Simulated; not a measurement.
# PH2+ (singlet): one geometry, many settings at angle H2–P1–H3 = 138.5°

What do other methods and options give for PH2+ (singlet) at this geometry, and how long do they take?

The runs use an electronic-structure code, Gaussian basis; the settings change from run to run.

9 further runs of the same task are left out: 7 that didn't finish, 2 set aside as unsound or not needed.

## Step 1: The geometry

The geometry derives from a PBE0/def2-TZVP stationary point (not a proven minimum). One angle is set to the value named; bond lengths are kept.

3 atoms, charge 1, spin multiplicity 1.

Atoms are counted from 1 here; the program's logs count them from 0.

Bond lengths: P1–H2 1.429 Å, P1–H3 1.429 Å. Angles: H2–P1–H3 138.5°.

## Step 2: MP2 on RHF/cc-pVTZ-DK

in.yaml reads:

```yaml
crystal:
  periodic: [false, false, false]
  atoms:
    - {symbol: P, position_ang: [0.000000, -0.030941, 0.000000]}
    - {symbol: H, position_ang: [0.000000, 0.475408, -1.336483]}
    - {symbol: H, position_ang: [0.000000, 0.475406, 1.336484]}
basis:
  gaussian: {orbitals: cc-pVTZ-DK, fitting: {mean_field: def2-universal-jkfit}}
total_charge: 1
magnetization: {spin_polarized: false}
correlation: {method: mp2, electrons: valence}
scf: {lower_state_search: full}
output: {forces: true}
```

Command:

```bash
dft run in.yaml --threads 1 --pin off --events-out ev --progress --plain --max-ram 2393MiB
```

Log:

```text
Functional definition: HF
  name "HF"
  cite "Fock, Z. Phys. 61, 126 (1930) doi:10.1007/BF01340294"
  parent pbe
  exchange = exact_x
  correlation = 0
164 factors; integrals over basis functions are off by at most 1.2e0 eV
mean field evaluation 1: about -9314.3325 eV, gradient 9.0e0 eV
mean field evaluation 2: about -9314.6352 eV, gradient 2.2e0 eV
mean field evaluation 4: about -9314.6673 eV, gradient 2.0e-1 eV
mean field -9314.66789812 eV, -342.3077315472 hartree, gradient 2.7e-6 eV, S^2 0.000000; 0 other end points of the search recorded, 0 dependent functions left out; unrestricted orbitals would lower it
mean field evaluation 8: about -9314.9744 eV, gradient 5.6e0 eV
5 core orbitals not correlated: weight in the atoms' cores, before any rotation towards them, 1.000 or more for the frozen orbitals, at most 0.000 for the correlated occupied ones
reference -9314.66789812 eV, -342.3077315472 hartree; 3, 3 occupied and 54, 54 virtual orbitals, 164 factors
second order -3.31765032 eV of doubles, -0.00000000 eV of singles
the calculation of the forces begins
Total energy: -9317.98554843 eV, -342.4296529475 hartree
Relativity: scalar
Atom 0 at     0.000000    -0.030941     0.000000 Å, force     0.000000    -3.923957    -0.000003 eV/Å
Atom 1 at     0.000000     0.475408    -1.336483 Å, force    -0.000000     1.961978     0.864197 eV/Å
Atom 2 at     0.000000     0.475406     1.336484 Å, force    -0.000000     1.961979    -0.864194 eV/Å
Dipole moment:    -0.000000     0.268286     0.000000 e Å
```

It took 0.7 s on 1 thread of Intel Xeon at 2.50GHz, shared host.

## Step 3: CCSD on RHF/cc-pVDZ

in.yaml reads:

```yaml
crystal:
  periodic: [false, false, false]
  atoms:
    - {symbol: P, position_ang: [0.000000, -0.030941, 0.000000]}
    - {symbol: H, position_ang: [0.000000, 0.475408, -1.336483]}
    - {symbol: H, position_ang: [0.000000, 0.475406, 1.336484]}
basis:
  gaussian: {orbitals: cc-pVDZ}
total_charge: 1
magnetization: {spin_polarized: false}
correlation: {method: ccsd, electrons: all}
accuracy: high
```

Launched as before.

Log:

```text
Functional definition: HF
  name "HF"
  cite "Fock, Z. Phys. 61, 126 (1930) doi:10.1007/BF01340294"
  parent pbe
  exchange = exact_x
  correlation = 0
534 factors; integrals over basis functions are off by at most 3.2e-9 eV
mean field evaluation 1: about -9291.8385 eV, gradient 7.6e0 eV
mean field evaluation 2: about -9291.8382 eV, gradient 7.6e0 eV
mean field evaluation 4: about -9292.1005 eV, gradient 4.0e-1 eV
mean field evaluation 8: about -9292.1019 eV, gradient 5.7e-4 eV
mean field evaluation 16: about -9292.0814 eV, gradient 1.8e0 eV
mean field evaluation 32: about -9289.6236 eV, gradient 3.0e-1 eV
mean field -9292.10188115 eV, -341.4784457192 hartree, gradient 2.7e-8 eV, S^2 0.000000; 1 other end points of the search recorded, 0 dependent functions left out; unrestricted orbitals would lower it
determinant -9292.10188115 eV, -341.4784457192 hartree, with singles and doubles -9295.78415936 eV, -341.6137669478 hartree
determinant -9289.60150097 eV, -341.3865584426 hartree, with singles and doubles -9292.98908956 eV, -341.5110500269 hartree
reference -9292.10188115 eV, -341.4784457192 hartree; 8, 8 occupied and 20, 20 virtual orbitals, 534 factors
second order -2.85190876 eV of doubles, -0.00000000 eV of singles
cycle   1  -3.68233515 eV  change   -5.7e-5 eV  update   1.4e-3
cycle   2  -3.68250767 eV  change   -1.7e-4 eV  update   9.7e-4
cycle   3  -3.68265589 eV  change   -1.5e-4 eV  update   4.2e-4
cycle   4  -3.68279466 eV  change   -1.4e-4 eV  update   2.3e-4
cycle   5  -3.68318656 eV  change   -3.9e-4 eV  update   1.0e-4
cycle   6  -3.68330846 eV  change   -1.2e-4 eV  update   3.3e-5
cycle   7  -3.68328376 eV  change    2.5e-5 eV  update   1.0e-5
cycle   8  -3.68327521 eV  change    8.5e-6 eV  update   1.9e-6
cycle   9  -3.68327461 eV  change    6.0e-7 eV  update   4.4e-7
cycle  10  -3.68327465 eV  change   -3.3e-8 eV  update   8.4e-8
cycle  11  -3.68327454 eV  change    1.1e-7 eV  update   4.4e-8
cycle  12  -3.68327464 eV  change   -1.0e-7 eV  update   4.1e-8
cycle  13  -3.68327410 eV  change    5.4e-7 eV  update   1.0e-7
cycle  14  -3.68327384 eV  change    2.6e-7 eV  update   4.5e-8
cycle  15  -3.68327382 eV  change    1.7e-8 eV  update   8.1e-9
cycle  16  -3.68327382 eV  change    3.5e-9 eV  update   2.3e-9
cycle  17  -3.68327382 eV  change    2.0e-9 eV  update  8.1e-10
cycle  18  -3.68327382 eV  change   8.3e-10 eV  update  2.6e-10
Total energy: -9295.78515496 eV, -341.6138035354 hartree
```

Wall time 1.7 s (1 thread of Intel Xeon at 2.50GHz, shared host).

From the report: correlation -3.6833 eV; T1 0.009; largest double amplitude 0.17.

## Step 4: MP2 on RHF/cc-pVDZ

in.yaml, as its differences from that of step 3:

```diff
@@ -10,3 +10,4 @@
 magnetization: {spin_polarized: false}
-correlation: {method: ccsd, electrons: all}
-accuracy: high
+correlation: {method: mp2, electrons: all}
+scf: {lower_state_search: full}
+output: {forces: true}
```

The command is unchanged.

Log:

```text
Functional definition: HF
  name "HF"
  cite "Fock, Z. Phys. 61, 126 (1930) doi:10.1007/BF01340294"
  parent pbe
  exchange = exact_x
  correlation = 0
280 factors; integrals over basis functions are off by at most 1.0e-3 eV
mean field evaluation 1: about -9291.8386 eV, gradient 7.6e0 eV
mean field evaluation 2: about -9291.8385 eV, gradient 7.6e0 eV
mean field evaluation 4: about -9292.1004 eV, gradient 4.0e-1 eV
mean field evaluation 8: about -9292.1019 eV, gradient 2.5e-5 eV
mean field -9292.10187644 eV, -341.4784455464 hartree, gradient 9.9e-7 eV, S^2 0.000000; 0 other end points of the search recorded, 0 dependent functions left out; unrestricted orbitals would lower it
mean field evaluation 16: about -9292.8852 eV, gradient 7.1e-2 eV
reference -9292.10187644 eV, -341.4784455464 hartree; 8, 8 occupied and 20, 20 virtual orbitals, 280 factors
second order -2.85187586 eV of doubles, -0.00000000 eV of singles
the calculation of the forces begins
Total energy: -9294.95375230 eV, -341.5832500511 hartree
Atom 0 at     0.000000    -0.030941     0.000000 Å, force    -0.000000    -4.094931    -0.000003 eV/Å
Atom 1 at     0.000000     0.475408    -1.336483 Å, force     0.000000     2.047465     0.692990 eV/Å
Atom 2 at     0.000000     0.475406     1.336484 Å, force     0.000000     2.047466    -0.692987 eV/Å
Dipole moment:     0.000000     0.297752     0.000000 e Å
```

Wall time 0.4 s (1 thread of Intel Xeon at 2.50GHz, shared host).

## Step 5: CISD/STO-3G

in.yaml reads:

```yaml
crystal:
  periodic: [false, false, false]
  atoms:
    - {symbol: P, position_ang: [0.000000, -0.030941, 0.000000]}
    - {symbol: H, position_ang: [0.000000, 0.475408, -1.336483]}
    - {symbol: H, position_ang: [0.000000, 0.475406, 1.336484]}
basis:
  gaussian: {orbitals: STO-3G, fitting: {mean_field: def2-universal-jkfit}, point_charges: [{charge: 0.50, position_ang: [2.863, -0.287, 0.163]}]}
total_charge: 1
correlation: {active_space: {ras: {orbitals: [3, 0, 3], electrons: 6, max_holes: 2, max_particles: 2}, fixed_orbitals: true}}
```

Launched as before.

Log:

```text
Functional definition: HF
  name "HF"
  cite "Fock, Z. Phys. 61, 126 (1930) doi:10.1007/BF01340294"
  parent pbe
  exchange = exact_x
  correlation = 0
164 factors; integrals over basis functions are off by at most 8.1e-3 eV
mean field evaluation 1: about -9187.0875 eV, gradient 1.9e0 eV
mean field evaluation 2: about -9187.1089 eV, gradient 6.1e-1 eV
mean field evaluation 4: about -9187.1138 eV, gradient 1.0e-3 eV
mean field -9187.11380427 eV, -337.6202050576 hartree, gradient 8.4e-7 eV, S^2 0.000000; 0 other end points of the search recorded, 0 dependent functions left out
reference -9187.11380427 eV, -337.6202050576 hartree; 8, 8 occupied and 3, 3 virtual orbitals, 164 factors
state -9188.63951445 eV, -337.6762738726 hartree
Total energy: -9188.63951445 eV, -337.6762738726 hartree
```

Run time: 0.12 s. Hardware: 1 thread of Intel Xeon at 2.50GHz, shared host.

From the report: 118 determinants.

## Step 6: NEVPT2(2,7)/cc-pVDZ

in.yaml reads:

```yaml
crystal:
  periodic: [false, false, false]
  atoms:
    - {symbol: P, position_ang: [0.000000, -0.030941, 0.000000]}
    - {symbol: H, position_ang: [0.000000, 0.475408, -1.336483]}
    - {symbol: H, position_ang: [0.000000, 0.475406, 1.336484]}
basis:
  gaussian: {orbitals: cc-pVDZ}
total_charge: 1
correlation: {method: sc_nevpt2, electrons: outside_noble_gas, active_space: {window: {electrons: 2, orbitals: 7}, states: [{multiplicity: 1, weights: [1, 1, 1, 1]}, {multiplicity: 3, weights: [1]}]}}
output: {forces: true}
```

The command is unchanged.

Log:

```text
Functional definition: HF
  name "HF"
  cite "Fock, Z. Phys. 61, 126 (1930) doi:10.1007/BF01340294"
  parent pbe
  exchange = exact_x
  correlation = 0
493 factors; integrals over basis functions are off by at most 2.0e-7 eV
mean field evaluation 1: about -9291.8386 eV, gradient 7.6e0 eV
mean field evaluation 2: about -9291.8385 eV, gradient 7.6e0 eV
mean field evaluation 4: about -9292.1005 eV, gradient 4.0e-1 eV
mean field evaluation 8: about -9292.1019 eV, gradient 6.7e-7 eV
mean field -9292.10188113 eV, -341.4784457187 hartree, gradient 1.9e-6 eV, S^2 0.000000; 0 other end points of the search recorded, 0 dependent functions left out; unrestricted orbitals would lower it
reference -9292.10188113 eV, -341.4784457187 hartree; 8, 8 occupied and 20, 20 virtual orbitals, 493 factors
state -9292.73748186 eV, -341.5018036148 hartree
state -9291.81339326 eV, -341.4678439849 hartree
state -9289.84358706 eV, -341.3954549424 hartree
state -9286.70546272 eV, -341.2801310000 hartree
state -9292.73748186 eV, -341.5018036148 hartree; corrected -9295.00052284 eV, -341.5849688369 hartree
state -9291.81339326 eV, -341.4678439849 hartree; corrected -9294.18737806 eV, -341.5550863173 hartree
state -9289.84358706 eV, -341.3954549424 hartree; corrected -9292.14278301 eV, -341.4799488349 hartree
state -9286.70546272 eV, -341.2801310000 hartree; corrected -9289.26045499 eV, -341.3740252342 hartree
state -9293.31933233 eV, -341.5231862252 hartree
state -9293.31933233 eV, -341.5231862252 hartree; corrected -9295.54867202 eV, -341.6051129477 hartree
the calculation of the forces begins
Total energy: -9293.22796219 eV, -341.5198284342 hartree
Atom 0 at     0.000000    -0.030941     0.000000 Å, force    -0.000000    -0.088854    -0.000000 eV/Å
Atom 1 at     0.000000     0.475408    -1.336483 Å, force     0.000000     0.044427    -0.381109 eV/Å
Atom 2 at     0.000000     0.475406     1.336484 Å, force    -0.000000     0.044427     0.381109 eV/Å
Dipole moment:    -0.000000     0.094342     0.000000 e Å
```

Wall time 3.8 s (1 thread of Intel Xeon at 2.50GHz, shared host).

From the report: 15 determinants; active occupations (of the averaged states) 0.99, 0.79, 0.20, 0.01, 0.01, 0.00, 0.00.

## Step 7: MP2 on RHF/aug-cc-pVDZ

in.yaml reads:

```yaml
crystal:
  periodic: [false, false, false]
  atoms:
    - {symbol: P, position_ang: [0.000000, -0.030941, 0.000000]}
    - {symbol: H, position_ang: [0.000000, 0.475408, -1.336483]}
    - {symbol: H, position_ang: [0.000000, 0.475406, 1.336484]}
basis:
  gaussian: {orbitals: aug-cc-pVDZ}
total_charge: 1
magnetization: {spin_polarized: false}
correlation: {method: mp2, electrons: valence}
accuracy: high
output: {forces: true}
```

Same command.

Log:

```text
Functional definition: HF
  name "HF"
  cite "Fock, Z. Phys. 61, 126 (1930) doi:10.1007/BF01340294"
  parent pbe
  exchange = exact_x
  correlation = 0
797 factors; integrals over basis functions are off by at most 3.7e-9 eV
mean field evaluation 1: about -9291.8388 eV, gradient 7.9e0 eV
mean field evaluation 2: about -9291.8386 eV, gradient 7.9e0 eV
mean field evaluation 4: about -9292.1456 eV, gradient 4.8e-1 eV
mean field evaluation 8: about -9292.1481 eV, gradient 4.2e-5 eV
mean field -9292.14807913 eV, -341.4801434637 hartree, gradient 8.5e-8 eV, S^2 0.000000; 0 other end points of the search recorded, 0 dependent functions left out; unrestricted orbitals would lower it
mean field evaluation 16: about -9292.9371 eV, gradient 4.6e-2 eV
5 core orbitals not correlated: weight in the atoms' cores, before any rotation towards them, 1.000 or more for the frozen orbitals, at most 0.000 for the correlated occupied ones
reference -9292.14807913 eV, -341.4801434637 hartree; 3, 3 occupied and 37, 37 virtual orbitals, 797 factors
second order -2.73079287 eV of doubles, -0.00000000 eV of singles
the calculation of the forces begins
Total energy: -9294.87887200 eV, -341.5804982507 hartree
Atom 0 at     0.000000    -0.030941     0.000000 Å, force     0.000000    -4.130057    -0.000003 eV/Å
Atom 1 at     0.000000     0.475408    -1.336483 Å, force    -0.000000     2.065028     0.602187 eV/Å
Atom 2 at     0.000000     0.475406     1.336484 Å, force     0.000000     2.065029    -0.602184 eV/Å
Dipole moment:     0.000000     0.260923     0.000000 e Å
```

Wall time 2.2 s (1 thread of Intel Xeon at 2.50GHz, shared host).

## Step 8: CISD/cc-pVDZ

in.yaml reads:

```yaml
crystal:
  periodic: [false, false, false]
  atoms:
    - {symbol: P, position_ang: [0.000000, -0.030941, 0.000000]}
    - {symbol: H, position_ang: [0.000000, 0.475408, -1.336483]}
    - {symbol: H, position_ang: [0.000000, 0.475406, 1.336484]}
basis:
  gaussian: {orbitals: cc-pVDZ}
total_charge: 1
correlation: {active_space: {ras: {orbitals: [3, 0, 20], electrons: 6, max_holes: 2, max_particles: 2}, fixed_orbitals: true}}
scf: {lower_state_search: light}
```

Same command.

Log:

```text
Functional definition: HF
  name "HF"
  cite "Fock, Z. Phys. 61, 126 (1930) doi:10.1007/BF01340294"
  parent pbe
  exchange = exact_x
  correlation = 0
280 factors; integrals over basis functions are off by at most 1.0e-3 eV
mean field evaluation 1: about -9291.8386 eV, gradient 7.6e0 eV
mean field evaluation 2: about -9291.8385 eV, gradient 7.6e0 eV
mean field evaluation 4: about -9292.1004 eV, gradient 4.0e-1 eV
mean field evaluation 8: about -9292.1019 eV, gradient 2.5e-5 eV
mean field -9292.10187644 eV, -341.4784455464 hartree, gradient 9.9e-7 eV, S^2 0.000000; 0 other end points of the search recorded, 0 dependent functions left out
reference -9292.10187644 eV, -341.4784455464 hartree; 8, 8 occupied and 20, 20 virtual orbitals, 280 factors
state -9295.44290073 eV, -341.6012259245 hartree
Total energy: -9295.44290073 eV, -341.6012259245 hartree
```

Run time: 0.97 s. Hardware: 1 thread of Intel Xeon at 2.50GHz, shared host.

From the report: 1,417 determinants.

## Step 9: CISD/x2c-TZVPPall

in.yaml reads:

```yaml
crystal:
  periodic: [false, false, false]
  atoms:
    - {symbol: P, position_ang: [0.000000, -0.030941, 0.000000]}
    - {symbol: H, position_ang: [0.000000, 0.475408, -1.336483]}
    - {symbol: H, position_ang: [0.000000, 0.475406, 1.336484]}
basis:
  gaussian: {orbitals: x2c-TZVPPall}
total_charge: 1
correlation: {active_space: {ras: {orbitals: [3, 0, 62], electrons: 6, max_holes: 2, max_particles: 2}, fixed_orbitals: true}}
```

Launched as before.

Log:

```text
Functional definition: HF
  name "HF"
  cite "Fock, Z. Phys. 61, 126 (1930) doi:10.1007/BF01340294"
  parent pbe
  exchange = exact_x
  correlation = 0
393 factors; integrals over basis functions are off by at most 1.0e-3 eV
mean field evaluation 1: about -9314.2315 eV, gradient 1.0e1 eV
mean field evaluation 2: about -9314.2276 eV, gradient 1.0e1 eV
mean field evaluation 4: about -9314.5710 eV, gradient 8.1e-1 eV
mean field evaluation 8: about -9314.5764 eV, gradient 2.8e-3 eV
mean field -9314.57637756 eV, -342.3043682288 hartree, gradient 1.1e-6 eV, S^2 0.000000; 0 other end points of the search recorded, 0 dependent functions left out
reference -9314.57637756 eV, -342.3043682288 hartree; 8, 8 occupied and 62, 62 virtual orbitals, 393 factors
state -9318.55907287 eV, -342.4507295818 hartree
Total energy: -9318.55907287 eV, -342.4507295818 hartree
Relativity: scalar
```

It took 3.5 s on 1 thread of Intel Xeon at 2.50GHz, shared host.

From the report: 12,799 determinants.

[end of part 1 of 2]
